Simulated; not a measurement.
# HCl₂ (doublet): inputs that go wrong at distance Cl1–H2 along a hydrogen transfer = 1.279 Å

1 input is run for HCl₂ (doublet) as typed; the log has to tell whether the result can be used and what must change.

Method: the settings change from run to run; program: unnamed code, Gaussian basis.

**1. The system**

The geometry derives from fragments relaxed apart (PBE0/def2-TZVP) and kept rigid, so it is no stationary point. A hydrogen atom is moved between rigid fragments.

3 atoms, charge 0, spin multiplicity 2.

Atoms are counted from 1 here; the program's logs count them from 0.

Bond lengths: Cl1–H2 1.279 Å.

**2. Attempt 1**

Contents of in.yaml:

```yaml
crystal:
  periodic: [false, false, false]
  atoms:
    - {symbol: Cl, position_ang: [0.000000, 0.000000, -1.537600]}
    - {symbol: H, position_ang: [0.000000, 0.000000, -0.258800]}
    - {symbol: Cl, position_ang: [0.000000, 0.000000, 1.796400]}
basis:
  gaussian: {orbitals: "6-31G*", point_charges: [{charge: -0.50, position_ang: [3.066, 0.224, -0.667]}]}
magnetization: {spin_polarized: false, initial_magnetization: 1}
correlation: {active_space: {ras: {orbitals: [7, 1, 22], electrons: 16, max_holes: 2, max_particles: 2}, fixed_orbitals: true}}
scf: {lower_state_search: off}
```

Launch:

```console
dft run in.yaml --threads 1 --pin off --events-out ev --progress --plain --max-ram 2393MiB
```

Log:

```text
Functional definition: HF
  name "HF"
  cite "Fock, Z. Phys. 61, 126 (1930) doi:10.1007/BF01340294"
  parent pbe
  exchange = exact_x
  correlation = 0
these checks for a lower state are left out or cut short: stability, starts, cluster_reference, orbital_swaps, neighbouring_geometries, increment
360 factors; integrals over basis functions are off by at most 9.2e-4 eV
mean field evaluation 1: about -25019.3994 eV, gradient 1.1e1 eV
mean field evaluation 2: about -25019.4012 eV, gradient 1.1e1 eV
mean field evaluation 4: about -25020.6803 eV, gradient 1.5e0 eV
mean field evaluation 8: about -25020.7000 eV, gradient 1.6e-1 eV
mean field evaluation 16: about -25020.7619 eV, gradient 1.8e-2 eV
mean field -25020.76205964 eV, -919.4960460101 hartree, gradient 1.6e-6 eV, S^2 0.750000; 0 other end points of the search recorded, 0 dependent functions left out
reference -25020.76205964 eV, -919.4960460101 hartree; 18, 17 occupied and 22, 23 virtual orbitals, 360 factors
Error: 16 electrons in 30 orbitals form no window around the highest filled level of the reference
```

Run time: 0.18 s. Hardware: 1 thread of Arm Neoverse V2, shared host.

What is wrong: The run stopped with an error. The electron count of the restricted space is wrong. Cure: count the correlated electrons again.

**3. Summary**

```
attempt        level                ended                                                cause    time
      1  CISD/6-31G*  stopped by an error  the electron count of the restricted space is wrong  0.18 s
```

1 stopped by an error.
